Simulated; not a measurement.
# CH₄Si (singlet): one geometry, many settings

What do other methods and options give for CH₄Si (singlet) at this geometry, and how long do they take?

The runs use an electronic-structure code, Gaussian basis; the settings change from run to run.

19 further runs of the same task are left out: 7 that didn't finish, 12 set aside as unsound or not needed.

## Step 1: What is computed

The geometry is a PBE0/def2-TZVP stationary point (not a proven minimum).

6 atoms, charge 0, spin multiplicity 1.

Atoms are counted from 1 here; the program's logs count them from 0.

Bond lengths: Si1–C2 1.893 Å, Si1–H3 1.531 Å, C2–H4 1.091 Å, C2–H5 1.098 Å, C2–H6 1.098 Å. Angles: C2–Si1–H3 94.2°, Si1–C2–H4 113.8°, Si1–C2–H5 109.6°, Si1–C2–H6 109.6°, H4–C2–H5 109.0°, H4–C2–H6 109.0°, H5–C2–H6 105.5°.

## Step 2: CCSD(T) on UHF/cc-pVDZ

File in.yaml:

```yaml
crystal:
  periodic: [false, false, false]
  atoms:
    - {symbol: Si, position_ang: [0.000000, -0.078870, 0.665530]}
    - {symbol: C, position_ang: [0.000000, 0.038824, -1.223517]}
    - {symbol: H, position_ang: [0.000000, 1.437843, 0.873048]}
    - {symbol: H, position_ang: [0.000000, -0.930054, -1.724242]}
    - {symbol: H, position_ang: [0.873556, 0.613614, -1.556876]}
    - {symbol: H, position_ang: [-0.873557, 0.613614, -1.556876]}
basis:
  gaussian: {orbitals: cc-pVDZ}
magnetization: {spin_polarized: true, initial_magnetization: 0}
correlation: {method: ccsd_t, electrons: valence}
output: {forces: true}
```

The run is started by

```console
> dft run in.yaml --threads 1 --pin off --events-out ev --progress --plain --max-ram 2393MiB
```

What it wrote:

```text
Functional definition: HF
  name "HF"
  cite "Fock, Z. Phys. 61, 126 (1930) doi:10.1007/BF01340294"
  parent pbe
  exchange = exact_x
  correlation = 0
489 factors; integrals over basis functions are off by at most 1.1e-3 eV
mean field evaluation 1: about -8952.9289 eV, gradient 1.5e1 eV
mean field evaluation 2: about -8952.9638 eV, gradient 1.5e1 eV
mean field evaluation 4: about -8954.3197 eV, gradient 1.4e0 eV
mean field evaluation 8: about -8954.3425 eV, gradient 8.4e-4 eV
mean field evaluation 16: about -8954.4356 eV, gradient 1.5e-1 eV
mean field evaluation 32: about -8954.3425 eV, gradient 3.4e-3 eV
mean field evaluation 64: about -8953.6808 eV, gradient 2.2e0 eV
mean field evaluation 96: about -8952.8079 eV, gradient 5.3e-4 eV
mean field evaluation 128: about -8952.8077 eV, gradient 4.8e-2 eV
mean field -8954.43616164 eV, -329.0694594056 hartree, gradient 2.0e-6 eV, S^2 0.383575; 6 other end points of the search recorded, 0 dependent functions left out
determinant -8954.43616164 eV, -329.0694594056 hartree, with singles and doubles -8961.71706325 eV, -329.3370276044 hartree
determinant -8952.80788137 eV, -329.0096212090 hartree, with singles and doubles -8960.04542920 eV, -329.2755961863 hartree
determinant -8954.34248922 eV, -329.0660170073 hartree, with singles and doubles -8961.74561594 eV, -329.3380768963 hartree
determinant -8954.43616164 eV, -329.0694594056 hartree, with singles and doubles -8961.73503278 eV, -329.3376879723 hartree
determinant -8954.34248922 eV, -329.0660170073 hartree, with singles and doubles -8961.74547423 eV, -329.3380716887 hartree
mean field evaluation 160: about -8954.3017 eV, gradient 1.9e-1 eV
6 core orbitals not correlated: weight in the atoms' cores, before any rotation towards them, 1.000 or more for the frozen orbitals, at most 0.000 for the correlated occupied ones
reference -8954.34248922 eV, -329.0660170073 hartree; 6, 6 occupied and 40, 40 virtual orbitals, 489 factors
second order -6.32501263 eV of doubles, -0.00000000 eV of singles
cycle   1  -7.40299286 eV  change   -7.8e-6 eV  update   2.3e-6
cycle   2  -7.40299779 eV  change   -4.9e-6 eV  update   1.1e-6
perturbative correction -0.19591802 eV, -0.0071998544 hartree
the calculation of the forces begins
Total energy: -8961.94140502 eV, -329.3452720125 hartree
Atom 0 at     0.000000    -0.078870     0.665530 Å, force     0.000000    -0.093770     0.553868 eV/Å
Atom 1 at     0.000000     0.038824    -1.223517 Å, force     0.000000    -0.017211    -0.063980 eV/Å
Atom 2 at     0.000000     1.437843     0.873048 Å, force    -0.000000     0.091341     0.044879 eV/Å
Atom 3 at     0.000000    -0.930054    -1.724242 Å, force     0.000000    -0.438460    -0.253280 eV/Å
Atom 4 at     0.873556     0.613614    -1.556876 Å, force     0.384553     0.229050    -0.140744 eV/Å
Atom 5 at    -0.873557     0.613614    -1.556876 Å, force    -0.384553     0.229050    -0.140744 eV/Å
Dipole moment:    -0.000000     0.044108    -0.202198 e Å
```

It took 9.5 s on 1 thread of Arm Neoverse V1, shared host.

From the report: ⟨S²⟩ of the determinant 0.000 (pure singlet: 0.00); correlation -7.5989 eV; T1 0.012; largest double amplitude 0.11.

## Step 3: FCI/STO-3G

Changes to in.yaml since step 2:

```diff
@@ -10,5 +10,5 @@
 basis:
-  gaussian: {orbitals: cc-pVDZ}
-magnetization: {spin_polarized: true, initial_magnetization: 0}
-correlation: {method: ccsd_t, electrons: valence}
-output: {forces: true}
+  gaussian: {orbitals: STO-3G}
+correlation: {method: fci, electrons: outside_noble_gas}
+accuracy: high
+scf: {lower_state_search: off}
```

Same command.

What it wrote:

```text
Functional definition: HF
  name "HF"
  cite "Fock, Z. Phys. 61, 126 (1930) doi:10.1007/BF01340294"
  parent pbe
  exchange = exact_x
  correlation = 0
these checks for a lower state are left out or cut short: stability, starts, cluster_reference, orbital_swaps, neighbouring_geometries, increment
311 factors; integrals over basis functions are off by at most 8.4e-9 eV
mean field evaluation 1: about -8850.5023 eV, gradient 8.1e0 eV
mean field evaluation 2: about -8850.5577 eV, gradient 8.0e0 eV
mean field evaluation 4: about -8850.8733 eV, gradient 4.3e-1 eV
mean field evaluation 8: about -8850.8738 eV, gradient 7.0e-7 eV
mean field -8850.87383488 eV, -325.2636140940 hartree, gradient 7.3e-8 eV, S^2 0.000000; 0 other end points of the search recorded, 0 dependent functions left out
6 core orbitals not correlated: weight in the atoms' cores, before any rotation towards them, 1.000 or more for the frozen orbitals, at most 0.000 for the correlated occupied ones
reference -8850.87383488 eV, -325.2636140940 hartree; 6, 6 occupied and 6, 6 virtual orbitals, 311 factors
state -8854.10932595 eV, -325.3825161978 hartree
Total energy: -8854.10932595 eV, -325.3825161978 hartree
Checks for a lower state left out: stability, starts, cluster_reference, orbital_swaps, neighbouring_geometries, increment
```

It took 2.5 s on 1 thread of Arm Neoverse V1, shared host.

From the report: 426,888 determinants, symmetry A'.

## Step 4: BCCD(T) on UHF/cc-pVDZ

Changes to in.yaml since step 3:

```diff
@@ -10,5 +10,7 @@
 basis:
-  gaussian: {orbitals: STO-3G}
-correlation: {method: fci, electrons: outside_noble_gas}
-accuracy: high
-scf: {lower_state_search: off}
+  gaussian: {orbitals: cc-pVDZ}
+magnetization: {spin_polarized: true, initial_magnetization: 0}
+hamiltonian: {pseudopotentials: {relativity: none}}
+correlation: {method: bccd_t, electrons: outside_noble_gas}
+scf: {lower_state_search: full}
+output: {forces: true}
```

Same command.

What it wrote:

```text
Functional definition: HF
  name "HF"
  cite "Fock, Z. Phys. 61, 126 (1930) doi:10.1007/BF01340294"
  parent pbe
  exchange = exact_x
  correlation = 0
489 factors; integrals over basis functions are off by at most 1.1e-3 eV
mean field evaluation 1: about -8952.9289 eV, gradient 1.5e1 eV
mean field evaluation 2: about -8952.9638 eV, gradient 1.5e1 eV
mean field evaluation 4: about -8954.3197 eV, gradient 1.4e0 eV
mean field evaluation 8: about -8954.3425 eV, gradient 8.4e-4 eV
mean field evaluation 16: about -8954.4356 eV, gradient 1.5e-1 eV
mean field evaluation 32: about -8954.3425 eV, gradient 3.4e-3 eV
mean field evaluation 64: about -8954.3402 eV, gradient 3.3e-1 eV
mean field evaluation 96: about -8951.6169 eV, gradient 7.4e0 eV
mean field evaluation 128: about -8954.2794 eV, gradient 1.5e0 eV
mean field evaluation 160: about -8952.8079 eV, gradient 7.4e-3 eV
mean field -8954.43616164 eV, -329.0694594056 hartree, gradient 2.0e-6 eV, S^2 0.383575; 8 other end points of the search recorded, 0 dependent functions left out
determinant -8954.43616164 eV, -329.0694594056 hartree, with singles and doubles -8961.71706325 eV, -329.3370276044 hartree
determinant -8952.80788137 eV, -329.0096212090 hartree, with singles and doubles -8960.04542920 eV, -329.2755961863 hartree
6 core orbitals not correlated: weight in the atoms' cores, before any rotation towards them, 1.000 or more for the frozen orbitals, at most 0.000 for the correlated occupied ones
reference -8954.43616164 eV, -329.0694594056 hartree; 6, 6 occupied and 40, 40 virtual orbitals, 489 factors
second order -6.08368707 eV of doubles, -0.00000000 eV of singles
cycle   1  -7.35004358 eV  change   -6.9e-2 eV  update   3.5e-2
cycle   2  -7.31201786 eV  change    3.8e-2 eV  update   1.7e-2
cycle   3  -7.29611607 eV  change    1.6e-2 eV  update   1.1e-2
cycle   4  -7.29635019 eV  change   -2.3e-4 eV  update   7.6e-3
cycle   5  -7.30034853 eV  change   -4.0e-3 eV  update   5.5e-3
cycle   6  -7.30245775 eV  change   -2.1e-3 eV  update   3.6e-3
cycle   7  -7.30257177 eV  change   -1.1e-4 eV  update   1.7e-3
cycle   8  -7.30172717 eV  change    8.4e-4 eV  update   5.7e-4
cycle   9  -7.30192595 eV  change   -2.0e-4 eV  update   1.6e-4
cycle  10  -7.30207550 eV  change   -1.5e-4 eV  update   5.5e-5
cycle  11  -7.30207236 eV  change    3.1e-6 eV  update   2.0e-5
cycle  12  -7.30205735 eV  change    1.5e-5 eV  update   8.3e-6
cycle  13  -7.30205806 eV  change   -7.1e-7 eV  update   3.2e-6
cycle  14  -7.30206035 eV  change   -2.3e-6 eV  update   1.6e-6
cycle  15  -7.30206044 eV  change   -9.8e-8 eV  update   7.5e-7
perturbative correction -0.20357667 eV, -0.0074813045 hartree
the calculation of the forces begins
Total energy: -8961.94179875 eV, -329.3452864819 hartree
Atom 0 at     0.000000    -0.078870     0.665530 Å, force     0.000000    -0.094898     0.554464 eV/Å
Atom 1 at     0.000000     0.038824    -1.223517 Å, force    -0.000000    -0.017784    -0.063140 eV/Å
Atom 2 at     0.000000     1.437843     0.873048 Å, force    -0.000000     0.092118     0.044530 eV/Å
Atom 3 at     0.000000    -0.930054    -1.724242 Å, force     0.000000    -0.438853    -0.253566 eV/Å
Atom 4 at     0.873556     0.613614    -1.556876 Å, force     0.385028     0.229709    -0.141144 eV/Å
Atom 5 at    -0.873557     0.613614    -1.556876 Å, force    -0.385028     0.229709    -0.141144 eV/Å
Dipole moment:    -0.000000     0.044252    -0.202396 e Å
```

It took 10 s on 1 thread of Arm Neoverse V1, shared host; peak memory 0.25 GiB.

From the report: ⟨S²⟩ of the determinant 0.384 (pure singlet: 0.00); correlation -7.5056 eV; largest double amplitude 0.11.

## Step 5: CCSDT on UHF/6-31G

Changes to in.yaml since step 4:

```diff
@@ -10,7 +10,4 @@
 basis:
-  gaussian: {orbitals: cc-pVDZ}
+  gaussian: {orbitals: 6-31G}
 magnetization: {spin_polarized: true, initial_magnetization: 0}
-hamiltonian: {pseudopotentials: {relativity: none}}
-correlation: {method: bccd_t, electrons: outside_noble_gas}
-scf: {lower_state_search: full}
-output: {forces: true}
+correlation: {method: ccsdt, electrons: all}
```

Same command.

What it wrote:

```text
Functional definition: HF
  name "HF"
  cite "Fock, Z. Phys. 61, 126 (1930) doi:10.1007/BF01340294"
  parent pbe
  exchange = exact_x
  correlation = 0
688 factors; integrals over basis functions are off by at most 2.5e-7 eV
mean field evaluation 1: about -8951.7305 eV, gradient 1.3e1 eV
mean field evaluation 2: about -8951.7297 eV, gradient 1.3e1 eV
mean field evaluation 4: about -8952.6817 eV, gradient 1.1e0 eV
mean field evaluation 8: about -8952.6944 eV, gradient 1.6e-6 eV
mean field evaluation 16: about -8952.7268 eV, gradient 4.1e-3 eV
mean field evaluation 32: about -8952.6944 eV, gradient 8.1e-6 eV
mean field evaluation 64: about -8951.1996 eV, gradient 4.0e-1 eV
mean field -8952.72680833 eV, -329.0066418300 hartree, gradient 2.3e-6 eV, S^2 0.247904; 6 other end points of the search recorded, 0 dependent functions left out
determinant -8952.72680833 eV, -329.0066418300 hartree, with singles and doubles -8957.29843556 eV, -329.1746460320 hartree
determinant -8951.20321582 eV, -328.9506508381 hartree, with singles and doubles -8955.96963763 eV, -329.1258136087 hartree
determinant -8952.69440416 eV, -329.0054509987 hartree, with singles and doubles -8957.31503028 eV, -329.1752558766 hartree
determinant -8952.72680833 eV, -329.0066418300 hartree, with singles and doubles -8957.31190001 eV, -329.1751408411 hartree
determinant -8952.69440416 eV, -329.0054509987 hartree, with singles and doubles -8957.31478014 eV, -329.1752466841 hartree
reference -8952.69440416 eV, -329.0054509987 hartree; 12, 12 occupied and 18, 18 virtual orbitals, 688 factors
second order -3.81529496 eV of doubles, -0.00000000 eV of singles
cycle   1  -4.32996505 eV  change   -5.1e-1 eV  update   7.0e-2
cycle   2  -4.67767834 eV  change   -3.5e-1 eV  update   3.1e-2
cycle   3  -4.72553995 eV  change   -4.8e-2 eV  update   1.2e-2
cycle   4  -4.72119033 eV  change    4.3e-3 eV  update   5.3e-3
cycle   5  -4.72147362 eV  change   -2.8e-4 eV  update   2.6e-3
cycle   6  -4.72170736 eV  change   -2.3e-4 eV  update   1.3e-3
cycle   7  -4.72149502 eV  change    2.1e-4 eV  update   4.7e-4
cycle   8  -4.72158392 eV  change   -8.9e-5 eV  update   1.9e-4
cycle   9  -4.72160985 eV  change   -2.6e-5 eV  update   5.9e-5
cycle  10  -4.72158688 eV  change    2.3e-5 eV  update   2.1e-5
cycle  11  -4.72159780 eV  change   -1.1e-5 eV  update   7.1e-6
cycle  12  -4.72159781 eV  change   -3.2e-9 eV  update   2.4e-6
Total energy: -8957.41600197 eV, -329.1789665177 hartree
```

Run time: 18 s. Hardware: 1 thread of Arm Neoverse V1, shared host; peak memory 0.3 GiB.

From the report: ⟨S²⟩ of the determinant 0.000 (pure singlet: 0.00); correlation -4.7216 eV; T1 0.007; largest double amplitude 0.11.

## Step 6: The runs in one table

| level | correlated | functions | energy (eV) | time |
| --- | --- | --- | --- | --- |
| CCSD(T) on UHF/cc-pVDZ | valence | 52 | -8961.9414 | 9.5 s |
| FCI/STO-3G | outside noble gas | 18 | -8854.1093 | 2.5 s |
| BCCD(T) on UHF/cc-pVDZ | outside noble gas | 52 | -8961.9418 | 10 s |
| CCSDT on UHF/6-31G | all | 30 | -8957.4160 | 18 s |

## Step 7: Results

| quantity | value |
| --- | --- |
| runs | 4 |
| quickest | FCI/STO-3G, 2.5 s |
| slowest | CCSDT on UHF/6-31G, 18 s |

**Reading.** Total energies in different bases, with other cores or another treatment of relativity can't be set against each other. CCSDT on UHF/6-31G took 7 times as long as FCI/STO-3G; the jobs differ in more than the method.
